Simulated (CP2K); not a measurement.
**CS (carbon monosulfide) at r2SCAN/TZV2P-MOLOPT-SCAN-GTH (core potential)**

What is the vertical singlet–triplet gap of CS (carbon monosulfide) at r2SCAN/TZV2P-MOLOPT-SCAN-GTH (core potential)? 

The results are computed with CP2K 2026.2.

2 further runs of the same task are left out: 2 set aside as unsound or not needed.

**Experimental background.**

From NIST CCCBDB, for the gas: dipole moment 1.98 D.

How close the calculation comes is told below.

**1. The molecule**

CS has 2 atoms, charge 0, and is taken as a singlet. SMILES: `[C-]#[S+]`. The bond length is the measured one.

Bond lengths: C1–S2 1.535 Å.

**2. The energy at r2SCAN/TZV2P-MOLOPT-SCAN-GTH (core potential)**

gas.inp reads:

```
&GLOBAL
   PROJECT_NAME gas
   RUN_TYPE ENERGY
   PRINT_LEVEL MEDIUM
&END GLOBAL

&FORCE_EVAL
   METHOD QS
   &DFT
      BASIS_SET_FILE_NAME BASIS_MOLOPT_UZH
      POTENTIAL_FILE_NAME POTENTIAL_UZH
      # Quickstep
      &QS
         METHOD GPW
         EPS_DEFAULT 1.0E-10
      &END QS
      # plane-wave cutoff in Ry
      &MGRID
         CUTOFF 550
         REL_CUTOFF 50
         NGRIDS 4
      &END MGRID
      &POISSON
         PERIODIC NONE
         POISSON_SOLVER MULTIPOLE
      &END POISSON
      &SCF
         SCF_GUESS ATOMIC
         EPS_SCF 1.0E-06
         MAX_SCF 100
         ADDED_MOS 10
         &DIAGONALIZATION
            ALGORITHM STANDARD
         &END DIAGONALIZATION
         &MIXING
            METHOD BROYDEN_MIXING
            ALPHA 0.4
            NBUFFER 8
         &END MIXING
      &END SCF
      # functional
      &XC
         &XC_FUNCTIONAL
            &MGGA_X_R2SCAN
            &END MGGA_X_R2SCAN
            &MGGA_C_R2SCAN
            &END MGGA_C_R2SCAN
         &END XC_FUNCTIONAL
      &END XC
      # extra output
      &PRINT
         &MOMENTS
            PERIODIC F
            REFERENCE COM
            MAX_MOMENT 1
         &END MOMENTS
         &MO ON
            ENERGIES T
            OCCUPATION_NUMBERS T
            NDIGITS 6
            &EACH
               QS_SCF 0
            &END EACH
            ADD_LAST NUMERIC
         &END MO
         &HIRSHFELD OFF
         &END HIRSHFELD
      &END PRINT
   &END DFT
   # atoms, cell and kinds
   &SUBSYS
      &CELL
         ABC 7 7 8.5
         PERIODIC NONE
      &END CELL
      &COORD
         C      0.000000     0.000000     0.000000
         S      0.000000     0.000000     1.534941
      &END COORD
      &TOPOLOGY
         &CENTER_COORDINATES
         &END CENTER_COORDINATES
      &END TOPOLOGY
      &KIND C
         BASIS_SET TZV2P-MOLOPT-SCAN-GTH-q4
         POTENTIAL GTH-SCAN-q4
      &END KIND
      &KIND S
         BASIS_SET TZV2P-MOLOPT-SCAN-GTH-q6
         POTENTIAL GTH-SCAN-q6
      &END KIND
   &END SUBSYS
&END FORCE_EVAL
```

Launch:

```console
$ OMP_NUM_THREADS=1 cp2k.psmp -i gas.inp -o gas.out
```

What it wrote:

```text
CP2K| version string:                                       CP2K version 2026.2
[...]
 GLOBAL| Method name                                                        CP2K
[...]
 GLOBAL| Run type                                                         ENERGY
[...]
 DFT| Spin restricted Kohn-Sham (RKS) calculation                            RKS
 DFT| Multiplicity                                                             1
[...]
 DFT| Charge                                                                   0
[...]
 FUNCTIONAL| MGGA_X_R2SCAN:
[...]
 FUNCTIONAL| MGGA_C_R2SCAN:
[...]
 QS| Method:                                                                 GPW
[...]
 QS| Density cutoff [a.u.]:                                                275.0
[...]
 QS| Relative density cutoff [a.u.]:                                        25.0
[...]
                             - Atoms:                                          2
[...]
                             - Spherical basis functions:                     58
[...]
 Number of electrons:                                                         10
[...]
     1 NoMix/Diag. 0.40E+00    0.9     0.70535999       -15.6633611342 -1.57E+01
[...]
    20 Broy./Diag. 0.40E+00    1.1     0.00000072       -15.7893951363 -7.52E-08
  *** SCF run converged in    20 steps ***
[...]
  Overlap energy of the core charge distribution:               0.00000039286384
  Self energy of the core charge distribution:                -38.10758389645417
  Core Hamiltonian energy:                                      9.13520707686016
  Hartree energy:                                              16.96933962753726
  Exchange-correlation energy:                                 -3.78635833711715
  Total energy:                                               -15.78939513631007
[...]
                     Mulliken Population Analysis
 #  Atom  Element  Kind  Atomic population                           Net charge
       1     C        1          3.985491                              0.014509
       2     S        2          6.014509                             -0.014509
 # Total charge                             10.000000                  0.000000
[...]
  Dipole moment [Debye]
    X= -0.3699090E-12 Y= -0.3741707E-12 Z=  0.1973732E+01  Total=      1.9737317
 ENERGY| Total FORCE_EVAL ( QS ) energy [hartree]            -15.789395136310066
[...]
```

It took 23 s on 1 thread of Arm Neoverse V2, shared host; peak memory 0.96 GiB.

**3. The triplet, same level**

molecule.xyz reads:

```xyz
2

C      0.000000     0.000000     0.000000
S      0.000000     0.000000     1.534941
```

job.inp reads:

```
&GLOBAL
    PROJECT_NAME job
    RUN_TYPE ENERGY
    PRINT_LEVEL MEDIUM
&END GLOBAL

&FORCE_EVAL
    METHOD QS
    &DFT
        BASIS_SET_FILE_NAME BASIS_MOLOPT_UZH
        POTENTIAL_FILE_NAME POTENTIAL_UZH
        CHARGE 0
        MULTIPLICITY 3
        LSD T
        # Quickstep
        &QS
            METHOD GPW
            EPS_DEFAULT 1.0E-10
        &END QS
        # real-space grids
        &MGRID
            CUTOFF 550
            REL_CUTOFF 50
            NGRIDS 4
        &END MGRID
        # isolated system
        &POISSON
            PERIODIC NONE
            POISSON_SOLVER MULTIPOLE
        &END POISSON
        &SCF
            SCF_GUESS ATOMIC
            EPS_SCF 1.0E-06
            MAX_SCF 50
            &OT ON
                MINIMIZER DIIS
                PRECONDITIONER FULL_ALL
            &END OT
            &OUTER_SCF
                EPS_SCF 1.0E-06
                MAX_SCF 8
            &END OUTER_SCF
        &END SCF
        # functional
        &XC
            &XC_FUNCTIONAL
                &MGGA_X_R2SCAN
                &END MGGA_X_R2SCAN
                &MGGA_C_R2SCAN
                &END MGGA_C_R2SCAN
            &END XC_FUNCTIONAL
        &END XC
        # extra output
        &PRINT
            &MOMENTS
                PERIODIC F
                REFERENCE COM
                MAX_MOMENT 1
            &END MOMENTS
            &MO_CUBES
                NLUMO 3
                NHOMO -1
                WRITE_CUBE F
            &END MO_CUBES
            &HIRSHFELD OFF
            &END HIRSHFELD
        &END PRINT
    &END DFT
    # atoms, cell and kinds
    &SUBSYS
        # box in angstrom
        &CELL
            ABC [angstrom] 7 7 8.5
            PERIODIC NONE
        &END CELL
        &TOPOLOGY
            COORD_FILE_NAME molecule.xyz
            COORD_FILE_FORMAT XYZ
            &CENTER_COORDINATES
            &END CENTER_COORDINATES
        &END TOPOLOGY
        &KIND C
            BASIS_SET TZV2P-MOLOPT-SCAN-GTH-q4
            POTENTIAL GTH-SCAN-q4
        &END KIND
        &KIND S
            BASIS_SET TZV2P-MOLOPT-SCAN-GTH-q6
            POTENTIAL GTH-SCAN-q6
        &END KIND
    &END SUBSYS
&END FORCE_EVAL
```

Launch:

```console
$ OMP_NUM_THREADS=1 cp2k.psmp -i job.inp > job.out 2>&1
```

What it wrote:

```text
CP2K| version string:                                       CP2K version 2026.2
[...]
 GLOBAL| Method name                                                        CP2K
[...]
 GLOBAL| Run type                                                         ENERGY
[...]
 DFT| Spin unrestricted (spin-polarized) Kohn-Sham calculation               UKS
 DFT| Multiplicity                                                             3
[...]
 DFT| Charge                                                                   0
[...]
 FUNCTIONAL| MGGA_X_R2SCAN:
[...]
 FUNCTIONAL| MGGA_C_R2SCAN:
[...]
 QS| Method:                                                                 GPW
[...]
 QS| Density cutoff [a.u.]:                                                275.0
[...]
 QS| Relative density cutoff [a.u.]:                                        25.0
[...]
                             - Atoms:                                          2
[...]
                             - Spherical basis functions:                     58
[...]
 Number of electrons:                                                          6
[...]
     1 OT DIIS     0.15E+00    1.8     0.08765315       -14.9115057600 -1.49E+01
[...]
    47 OT DIIS     0.15E+00    2.0     0.00000092       -15.6820108078 -1.42E-09
  *** SCF run converged in    47 steps ***
[...]
  Overlap energy of the core charge distribution:               0.00000039286384
  Self energy of the core charge distribution:                -38.10758389645417
  Core Hamiltonian energy:                                      9.37796044389567
  Hartree energy:                                              16.90773602241864
  Exchange-correlation energy:                                 -3.86012377047923
  Total energy:                                               -15.68201080775526
[...]
                     Mulliken Population Analysis
 #  Atom  Element  Kind  Atomic population (alpha,beta) Net charge  Spin moment
       1     C        1         2.779286     1.063372     0.157342     1.715915
       2     S        2         3.220714     2.936628    -0.157342     0.284085
 # Total charge and spin        6.000000     4.000000     0.000000     2.000000
[...]
  Dipole moment [Debye]
    X=  0.1608696E-04 Y= -0.1688085E-04 Z= -0.1611490E+00  Total=      0.1611490
[...]
 WARNING : did not converge in ot_eigensolver
 number of iterations          299  exceeded maximum
 current gradient / target gradient   1.9396075951761951E-003  /    1.0000000000000001E-005
[...]
 HOMO - LUMO gap [eV] :    2.747241
 ENERGY| Total FORCE_EVAL ( QS ) energy [hartree]            -15.682010807755256
[...]
```

It took 95 s on 1 thread of Arm Neoverse V2, shared host; peak memory 0.76 GiB.

**4. Summary of results**

Level: r2SCAN/TZV2P-MOLOPT-SCAN-GTH (core potential).

| quantity | value |
| --- | --- |
| singlet: total energy | -15.78940 Eh |
| singlet: dipole moment | 1.97 D |
| singlet: HOMO energy | -7.66 eV |
| singlet: LUMO energy | -3.10 eV |
| singlet: HOMO–LUMO gap | 4.56 eV |
| triplet: total energy | -15.68201 Eh |
| triplet: dipole moment | 0.16 D |
| triplet: HOMO energy (highest over α and β) | -4.30 eV |
| triplet: ⟨S²⟩ | 2.043 |
| vertical energy of the triplet above the singlet | 2.922 eV |

What this shows: At this shape the triplet lies 2.92 eV (67 kcal/mol) above the singlet. At r2SCAN/TZV2P-MOLOPT-SCAN-GTH: Experiment gives 1.98 D for the dipole moment (NIST CCCBDB), so the computed value is within 0.01 D.
